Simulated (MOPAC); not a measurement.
A run for MOPAC: AM1 on SiO, a point of a bond scan (R = 1.664 Å).

```
AM1 1SCF PRECISE CHARGE=0 THREADS=1
OSi

Si    -0.00000000 1    -0.00000000 1    -0.55023826 1
O      0.00000000 1     0.00000000 1     1.11423248 1
```

It printed:

```
*******************************************************************************
 **                                                                           **
 **                              MOPAC v23.2.5                                **
 **                                                                           **
 *******************************************************************************
 ** MOPAC's Digital Object Identifier: https://doi.org/10.5281/zenodo.6511958 **
 **                                                                           **
 ** Please cite the open-source release paper for use of this MOPAC version:  **
 ** J. E. Moussa and J. J. P. Stewart (2026)                                  **
 ** MOPAC: An open-source semiempirical molecular orbital program             **
 ** J. Open Source Softw., 11(119), 8025, https://doi.org/10.21105/joss.08025 **
 *******************************************************************************

                              AM1 CALCULATION RESULTS

 *******************************************************************************
 *  AM1        - The AM1 Hamiltonian to be used
 *
 *
 *
 *                 CHARGE ON SYSTEM = 0
 *
 *
 *
 *  PRECISE    - TIGHTER CRITERIA TO BE USED
 *  1SCF       - DO 1 SCF AND THEN STOP
 *  THREADS=1  - MULTI-THREADING NOT USED
 *  T=         - A TIME OF 172800.0 SECONDS REQUESTED
 *  DUMP=N     - RESTART FILE WRITTEN EVERY 7200.0 SECONDS REQUESTED
 *******************************************************************************
AM1 1SCF PRECISE CHARGE=0 THREADS=1
 OSi

   ATOM   CHEMICAL          X               Y               Z
  NUMBER   SYMBOL      (ANGSTROMS)     (ANGSTROMS)     (ANGSTROMS)

     1      Si         -0.00000000  *  -0.00000000  *  -0.55023826  *
     2       O          0.00000000  *   0.00000000  *   1.11423248  *



          CARTESIAN COORDINATES

    NO.       ATOM           X           Y           Z

     1        Si         -0.0000     -0.0000     -0.5502
     2         O          0.0000      0.0000      1.1142

  O: (AM1): M.J.S. DEWAR ET AL, J. AM. CHEM. SOC. 107 3902-3909 (1985)
 Si: (AM1): M.J.S.DEWAR, C. JIE, ORGANOMETALLICS, 6, 1486-1490 (1987).

           Empirical Formula: O Si  =     2 atoms



      MOLECULAR POINT GROUP   :   C*v


      RHF CALCULATION, NO. OF DOUBLY OCCUPIED LEVELS = 5


 -------------------------------------------------------------------------------
 AM1 1SCF PRECISE CHARGE=0 THREADS=1
 OSi



     1SCF WAS SPECIFIED, SO BFGS WAS NOT USED
     SCF FIELD WAS ACHIEVED


                              AM1 CALCULATION
                                                       MOPAC v23.2.5 Linux




          FINAL HEAT OF FORMATION =          3.04329 KCAL/MOL =      12.73311 KJ/MOL


          COSMO AREA              =         82.16 SQUARE ANGSTROMS
          COSMO VOLUME            =         68.47 CUBIC ANGSTROMS

          IONIZATION POTENTIAL    =          8.770488 EV
          HOMO LUMO ENERGIES (EV) =         -8.770 -0.456
          NO. OF FILLED LEVELS    =          5
          MOLECULAR WEIGHT        =         44.0849         POINT GROUP:  C*v

          MOLECULAR DIMENSIONS (Angstroms)

            Atom       Atom       Distance
            O     2   Si     1     1.66447
            O     2   Si     1     0.00000
           Si     1    O     2     0.00000


          SCF CALCULATIONS        =          1





   ATOM   CHEMICAL          X               Y               Z
  NUMBER   SYMBOL      (ANGSTROMS)     (ANGSTROMS)     (ANGSTROMS)

     1      Si         -0.00000000  *  -0.00000000  *  -0.55023826  *
     2       O          0.00000000  *   0.00000000  *   1.11423248  *

                             CARTESIAN COORDINATES

   1   Si       -0.000000000    -0.000000000    -0.550238260
   2    O        0.000000000     0.000000000     1.114232480


           Empirical Formula: O Si  =     2 atoms



      MOLECULAR POINT GROUP   :   C*v


                  EIGENVALUES
 -33.06443 -14.03595 -11.97832 -11.97832  -8.77049  -0.45554  -0.45554   2.89883


              NET ATOMIC CHARGES AND DIPOLE CONTRIBUTIONS

  ATOM NO.   TYPE          CHARGE      No. of ELECS.   s-Pop       p-Pop
    1         Si           0.659772        3.3402     1.66759     1.67264
    2          O          -0.659772        6.6598     1.93571     4.72406
 DIPOLE           X         Y         Z       TOTAL
 POINT-CHG.     0.000     0.000    -5.275     5.275
 HYBRID        -0.000    -0.000     3.080     3.080
 SUM           -0.000    -0.000    -2.194     2.194


          ATOMIC ORBITAL ELECTRON POPULATIONS

     Atom    s        px        py        pz
    1 Si   1.66759   0.37699   0.37699   0.91866
    2  O   1.93571   1.62301   1.62301   1.47803

 **********************
 *                    *
 * JOB ENDED NORMALLY *
 *                    *
 **********************




 == MOPAC DONE ==
```

The run finished.

Cost: around 0.010 core-seconds (rough).
